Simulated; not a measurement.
# The nitrogen atom (quartet): density functionals in aug-cc-pVDZ

Aim: run the nitrogen atom (quartet) with a set of functionals in one basis and compare levels, spin and time.

Method: aug-cc-pVDZ, all electrons in the functionals, frozen cores in the correlation of double hybrids and RPA; program: unnamed code, Gaussian basis.

To be run: SPW92, PBE, BLYP, revPBE, r2SCAN, B97M-V, PBE0, B3LYP, r2SCANh, r2SCAN0, BHLYP, CAM-B3LYP, wB97X-V, wB97M-V, HSE06, B2PLYP, PBE-QIDH, RPA-PBE.

## Step 1: The atom

A free atom, in its lowest state of this spin that the program finds.

1 atom, charge 0, spin multiplicity 4.

No dispersion term is added; B97M-V, wB97X-V, wB97M-V hold VV10 nonlocal correlation. B3LYP takes the VWN-RPA correlation. HSE06 is the plane-wave form.

## Step 2: SPW92 (unrestricted)

Contents of in.yaml:

```yaml
crystal:
  periodic: [false, false, false]
  atoms:
    - {symbol: N, position_ang: [0.000000, 0.000000, 0.000000]}
basis:
  gaussian: {orbitals: aug-cc-pVDZ}
magnetization: {spin_polarized: true, initial_magnetization: 3}
hamiltonian: {xc: {name: SPW92}}
```

On the command line:

```bash
> dft run in.yaml --threads 1 --pin off --events-out ev --progress --plain --max-ram 2393MiB
```

Log:

```text
Functional definition: SPW92
  name "SPW92"
  cite "Dirac, Proc. Camb. Phil. Soc. 26, 376 (1930) doi:10.1017/S0305004100016108"
  cite "Slater, Phys. Rev. 81, 385 (1951) doi:10.1103/PhysRev.81.385"
  cite "Perdew & Wang, Phys. Rev. B 45, 13244 (1992) doi:10.1103/PhysRevB.45.13244"
  exchange = slater_x
  correlation = pw_c
196 factors; their error is unknown
mean field evaluation 1: about -1472.3059 eV, gradient 7.9e0 eV
mean field evaluation 2: about -1472.3492 eV, gradient 7.4e0 eV
mean field evaluation 4: about -1472.6383 eV, gradient 8.2e-2 eV
mean field evaluation 8: about -1472.6327 eV, gradient 1.0e-4 eV
mean field -1472.63267183 eV, -54.1182525034 hartree, gradient 2.4e-6 eV, S^2 3.753081; 0 other end points of the search recorded, 0 dependent functions left out
reference -1472.63270547 eV, -54.1182537399 hartree; 5, 2 occupied and 18, 21 virtual orbitals, 196 factors
Total energy: -1472.63270547 eV, -54.1182537399 hartree
```

Wall time 0.15 s (1 thread of Intel Xeon Platinum 8488C, shared host).

From the report: ⟨S²⟩ of the determinant 3.753 (pure quartet: 3.75).

## Step 3: PBE (unrestricted)

Changes to in.yaml since step 2:

```diff
@@ -7,2 +7,3 @@
 magnetization: {spin_polarized: true, initial_magnetization: 3}
-hamiltonian: {xc: {name: SPW92}}
+hamiltonian: {xc: {name: PBE}}
+output: {orbitals: {seedname: orbitals}}
```

Same command.

Log:

```text
Functional definition: PBE
  name "PBE"
  cite "Perdew, Burke & Ernzerhof, Phys. Rev. Lett. 77, 3865 (1996) doi:10.1103/PhysRevLett.77.3865"
  parent pbe
  parameter kappa = 0.804
  parameter beta = 0.06672455060314922
  exchange = pbe_x(kappa = kappa, mu = beta*pi^2/3)
  correlation = pbe_c(beta = beta)
196 factors; their error is unknown
mean field evaluation 1: about -1483.2859 eV, gradient 8.1e0 eV
mean field evaluation 2: about -1483.3397 eV, gradient 7.4e0 eV
mean field evaluation 4: about -1483.6416 eV, gradient 8.3e-2 eV
mean field evaluation 8: about -1483.6355 eV, gradient 1.5e-4 eV
mean field -1483.63548292 eV, -54.5225983530 hartree, gradient 3.1e-6 eV, S^2 3.752379; 0 other end points of the search recorded, 0 dependent functions left out
reference -1483.63552664 eV, -54.5225999599 hartree; 5, 2 occupied and 18, 21 virtual orbitals, 196 factors
Total energy: -1483.63552664 eV, -54.5225999599 hartree
```

Run time: 0.27 s. Hardware: 1 thread of Intel Xeon Platinum 8488C, shared host.

From the report: ⟨S²⟩ of the determinant 3.752 (pure quartet: 3.75).

## Step 4: BLYP (unrestricted)

Changes to in.yaml since step 3:

```diff
@@ -7,3 +7,2 @@
 magnetization: {spin_polarized: true, initial_magnetization: 3}
-hamiltonian: {xc: {name: PBE}}
-output: {orbitals: {seedname: orbitals}}
+hamiltonian: {xc: {name: BLYP}}
```

Same command.

Log:

```text
Functional definition: BLYP
  name "BLYP"
  cite "Becke, Phys. Rev. A 38, 3098 (1988) doi:10.1103/PhysRevA.38.3098"
  cite "Lee, Yang & Parr, Phys. Rev. B 37, 785 (1988) doi:10.1103/PhysRevB.37.785"
  parameter beta = 0.0042
  parameter a = 0.04918
  parameter b = 0.132
  parameter c = 0.2533
  parameter d = 0.349
  exchange = b88_x(beta = beta)
  correlation = lyp_c(a = a, b = b, c = c, d = d)
196 factors; their error is unknown
mean field evaluation 1: about -1484.7690 eV, gradient 8.6e0 eV
mean field evaluation 2: about -1484.7907 eV, gradient 8.4e0 eV
mean field evaluation 4: about -1485.1694 eV, gradient 6.8e-3 eV
mean field evaluation 8: about -1485.1636 eV, gradient 2.4e-5 eV
mean field -1485.16362449 eV, -54.5787565199 hartree, gradient 2.4e-5 eV, S^2 3.752965; 0 other end points of the search recorded, 0 dependent functions left out
reference -1485.16385859 eV, -54.5787651230 hartree; 5, 2 occupied and 18, 21 virtual orbitals, 196 factors
Total energy: -1485.16385859 eV, -54.5787651230 hartree
```

Run time: 0.24 s. Hardware: 1 thread of Intel Xeon Platinum 8488C, shared host.

From the report: ⟨S²⟩ of the determinant 3.753 (pure quartet: 3.75).

## Step 5: revPBE (unrestricted)

Changes to in.yaml since step 4:

```diff
@@ -7,2 +7,2 @@
 magnetization: {spin_polarized: true, initial_magnetization: 3}
-hamiltonian: {xc: {name: BLYP}}
+hamiltonian: {xc: {name: revPBE}}
```

The command is unchanged.

Log:

```text
Functional definition: revPBE
  name "revPBE"
  cite "Zhang & Yang, Phys. Rev. Lett. 80, 890 (1998) doi:10.1103/PhysRevLett.80.890"
  cite "Perdew, Burke & Ernzerhof, Phys. Rev. Lett. 77, 3865 (1996) doi:10.1103/PhysRevLett.77.3865"
  parameter kappa = 1.245
  parameter beta = 0.06672455060314922
  exchange = pbe_x(kappa = kappa, mu = beta*pi^2/3)
  correlation = pbe_c(beta = beta)
196 factors; their error is unknown
mean field evaluation 1: about -1484.8203 eV, gradient 7.9e0 eV
mean field evaluation 2: about -1484.8802 eV, gradient 7.1e0 eV
mean field evaluation 4: about -1485.1630 eV, gradient 8.6e-2 eV
mean field evaluation 8: about -1485.1572 eV, gradient 2.5e-4 eV
mean field -1485.15723062 eV, -54.5785215497 hartree, gradient 2.3e-6 eV, S^2 3.752538; 0 other end points of the search recorded, 0 dependent functions left out
reference -1485.15728495 eV, -54.5785235463 hartree; 5, 2 occupied and 18, 21 virtual orbitals, 196 factors
Total energy: -1485.15728495 eV, -54.5785235463 hartree
```

It took 0.24 s on 1 thread of Intel Xeon Platinum 8488C, shared host.

From the report: ⟨S²⟩ of the determinant 3.753 (pure quartet: 3.75).

## Step 6: r2SCAN (unrestricted)

Changes to in.yaml since step 5:

```diff
@@ -7,2 +7,2 @@
 magnetization: {spin_polarized: true, initial_magnetization: 3}
-hamiltonian: {xc: {name: revPBE}}
+hamiltonian: {xc: {name: r2SCAN}}
```

Same command.

Log:

```text
Functional definition: r2SCAN
  name "r2SCAN"
  cite "Furness, Kaplan, Ning, Perdew & Sun, J. Phys. Chem. Lett. 11, 8208 (2020) doi:10.1021/acs.jpclett.0c02405"
  cite "Furness, Kaplan, Ning, Perdew & Sun, J. Phys. Chem. Lett. 11, 9248 (2020) doi:10.1021/acs.jpclett.0c03077"
  parent r2scan
  parameter k0 = 0.174
  parameter k1 = 0.065
  parameter a1 = 4.9479
  exchange = r2scan_x(k0 = k0, k1 = k1, a1 = a1)
  correlation = r2scan_c
196 factors; their error is unknown
mean field evaluation 1: about -1484.7281 eV, gradient 6.8e0 eV
mean field evaluation 2: about -1484.8533 eV, gradient 4.7e0 eV
mean field evaluation 4: about -1484.9663 eV, gradient 7.6e-2 eV
mean field evaluation 8: about -1484.9574 eV, gradient 1.2e-3 eV
mean field -1484.95739104 eV, -54.5711775803 hartree, gradient 5.8e-5 eV, S^2 3.754479; 0 other end points of the search recorded, 0 dependent functions left out
reference -1484.95741150 eV, -54.5711783322 hartree; 5, 2 occupied and 18, 21 virtual orbitals, 196 factors
Total energy: -1484.95741150 eV, -54.5711783322 hartree
```

Wall time 0.57 s (1 thread of Intel Xeon Platinum 8488C, shared host).

From the report: ⟨S²⟩ of the determinant 3.754 (pure quartet: 3.75).

## Step 7: B97M-V (unrestricted)

Changes to in.yaml since step 6:

```diff
@@ -7,2 +7,2 @@
 magnetization: {spin_polarized: true, initial_magnetization: 3}
-hamiltonian: {xc: {name: r2SCAN}}
+hamiltonian: {xc: {name: B97M-V}}
```

Same command.

Log, shortened:

```text
Functional definition: B97M-V
  name "B97M-V"
  cite "Mardirossian & Head-Gordon, J. Chem. Phys. 142, 074111 (2015) doi:10.1063/1.4907719"
  cite "Becke, J. Chem. Phys. 107, 8554 (1997) doi:10.1063/1.475007"
  cite "Vydrov & Van Voorhis, J. Chem. Phys. 133, 244103 (2010) doi:10.1063/1.3521275"
  # Of w^i u^j: cxij and so on, Table III.
[...]
  gx(w, u) = cx00 + cx01*u + cx02*u^2 + (cx10 + cx11*u)*w
  gss(w, u) = css00 + css02*u^2 + css10*w + (css32*w^3 + css42*w^4)*u^2
  gos(w, u) = cos00 + cos01*u + cos03*u^3 + cos10*w + cos32*w^3*u^2
[...]
      + integral(e_c_pw_mod_opposite_spin*gos(b97_w_opposite, b97_u_opposite)) + vv10(b, c)
196 factors; their error is unknown
[...]
mean field -1485.46565756 eV, -54.5898560307 hartree, gradient 1.9e-5 eV, S^2 3.756188; 0 other end points of the search recorded, 0 dependent functions left out
reference -1485.46572193 eV, -54.5898583961 hartree; 5, 2 occupied and 18, 21 virtual orbitals, 196 factors
Total energy: -1485.46572193 eV, -54.5898583961 hartree
```

Wall time 0.54 s (1 thread of Intel Xeon Platinum 8488C, shared host).

From the report: ⟨S²⟩ of the determinant 3.756 (pure quartet: 3.75).

## Step 8: PBE0 (unrestricted)

Changes to in.yaml since step 7:

```diff
@@ -7,2 +7,3 @@
 magnetization: {spin_polarized: true, initial_magnetization: 3}
-hamiltonian: {xc: {name: B97M-V}}
+hamiltonian: {xc: {name: PBE0}}
+output: {orbitals: {seedname: orbitals}}
```

Same command.

Log:

```text
Functional definition: PBE0
  name "PBE0"
  cite "Adamo & Barone, J. Chem. Phys. 110, 6158 (1999) doi:10.1063/1.478522"
  cite "Perdew, Burke & Ernzerhof, Phys. Rev. Lett. 77, 3865 (1996) doi:10.1103/PhysRevLett.77.3865"
  parent pbe
  parameter a = 0.25
  parameter kappa = 0.804
  parameter beta = 0.06672455060314922
  exchange = (1 - a)*pbe_x(kappa = kappa, mu = beta*pi^2/3) + a*exact_x
  correlation = pbe_c(beta = beta)
196 factors; their error is unknown
mean field evaluation 1: about -1483.8073 eV, gradient 5.6e0 eV
mean field evaluation 2: about -1483.9110 eV, gradient 3.1e0 eV
mean field evaluation 4: about -1483.9602 eV, gradient 5.4e-3 eV
mean field evaluation 8: about -1483.9606 eV, gradient 1.2e-4 eV
mean field -1483.96058885 eV, -54.5345457755 hartree, gradient 3.3e-6 eV, S^2 3.752829; 0 other end points of the search recorded, 0 dependent functions left out
reference -1483.96062386 eV, -54.5345470624 hartree; 5, 2 occupied and 18, 21 virtual orbitals, 196 factors
Total energy: -1483.96062386 eV, -54.5345470624 hartree
```

Run time: 0.39 s. Hardware: 1 thread of Intel Xeon Platinum 8488C, shared host.

From the report: ⟨S²⟩ of the determinant 3.753 (pure quartet: 3.75).

## Step 9: B3LYP (unrestricted)

Changes to in.yaml since step 8:

```diff
@@ -7,3 +7,2 @@
 magnetization: {spin_polarized: true, initial_magnetization: 3}
-hamiltonian: {xc: {name: PBE0}}
-output: {orbitals: {seedname: orbitals}}
+hamiltonian: {xc: {name: B3LYP}}
```

The command is unchanged.

Log:

```text
Functional definition: B3LYP
  name "B3LYP"
  cite "Stephens, Devlin, Chabalowski & Frisch, J. Phys. Chem. 98, 11623 (1994) doi:10.1021/j100096a001"
  cite "Becke, Phys. Rev. A 38, 3098 (1988) doi:10.1103/PhysRevA.38.3098"
  cite "Lee, Yang & Parr, Phys. Rev. B 37, 785 (1988) doi:10.1103/PhysRevB.37.785"
  cite "Vosko, Wilk & Nusair, Can. J. Phys. 58, 1200 (1980) doi:10.1139/p80-159"
  parameter a0 = 0.2
  parameter ax = 0.72
  parameter ac = 0.81
  exchange = (1 - a0 - ax)*slater_x + ax*b88_x + a0*exact_x
  correlation = (1 - ac)*vwn_rpa_c + ac*lyp_c
196 factors; their error is unknown
mean field evaluation 1: about -1485.3678 eV, gradient 6.4e0 eV
mean field evaluation 2: about -1485.4822 eV, gradient 4.2e0 eV
mean field evaluation 4: about -1485.5743 eV, gradient 4.0e-3 eV
mean field evaluation 8: about -1485.5739 eV, gradient 2.5e-5 eV
mean field -1485.57388193 eV, -54.5938332026 hartree, gradient 2.5e-5 eV, S^2 3.753381; 0 other end points of the search recorded, 0 dependent functions left out
reference -1485.57405646 eV, -54.5938396168 hartree; 5, 2 occupied and 18, 21 virtual orbitals, 196 factors
Total energy: -1485.57405646 eV, -54.5938396168 hartree
```

It took 0.24 s on 1 thread of Intel Xeon Platinum 8488C, shared host.

From the report: ⟨S²⟩ of the determinant 3.753 (pure quartet: 3.75).

## Step 10: r2SCANh (unrestricted)

Changes to in.yaml since step 9:

```diff
@@ -7,2 +7,2 @@
 magnetization: {spin_polarized: true, initial_magnetization: 3}
-hamiltonian: {xc: {name: B3LYP}}
+hamiltonian: {xc: {name: r2SCANh}}
```

Launched as before.

Log:

```text
Functional definition: r2SCANh
  name "r2SCANh"
  cite "Bursch, Neugebauer, Ehlert & Grimme, J. Chem. Phys. 156, 134105 (2022) doi:10.1063/5.0086040"
  cite "Furness, Kaplan, Ning, Perdew & Sun, J. Phys. Chem. Lett. 11, 8208 (2020) doi:10.1021/acs.jpclett.0c02405"
  cite "Furness, Kaplan, Ning, Perdew & Sun, J. Phys. Chem. Lett. 11, 9248 (2020) doi:10.1021/acs.jpclett.0c03077"
  parent r2scan
  parameter a = 0.1
  parameter k0 = 0.174
  parameter k1 = 0.065
  parameter a1 = 4.9479
  exchange = (1 - a)*r2scan_x(k0 = k0, k1 = k1, a1 = a1) + a*exact_x
  correlation = r2scan_c
196 factors; their error is unknown
mean field evaluation 1: about -1484.7922 eV, gradient 6.0e0 eV
mean field evaluation 2: about -1484.9066 eV, gradient 3.5e0 eV
mean field evaluation 4: about -1484.9702 eV, gradient 8.8e-2 eV
mean field evaluation 8: about -1484.9640 eV, gradient 6.1e-4 eV
mean field -1484.96395031 eV, -54.5714186291 hartree, gradient 2.3e-6 eV, S^2 3.754559; 0 other end points of the search recorded, 0 dependent functions left out
reference -1484.96396921 eV, -54.5714193239 hartree; 5, 2 occupied and 18, 21 virtual orbitals, 196 factors
Total energy: -1484.96396921 eV, -54.5714193239 hartree
```

It took 0.63 s on 1 thread of Intel Xeon Platinum 8488C, shared host.

From the report: ⟨S²⟩ of the determinant 3.755 (pure quartet: 3.75).

[end of part 1 of 2]
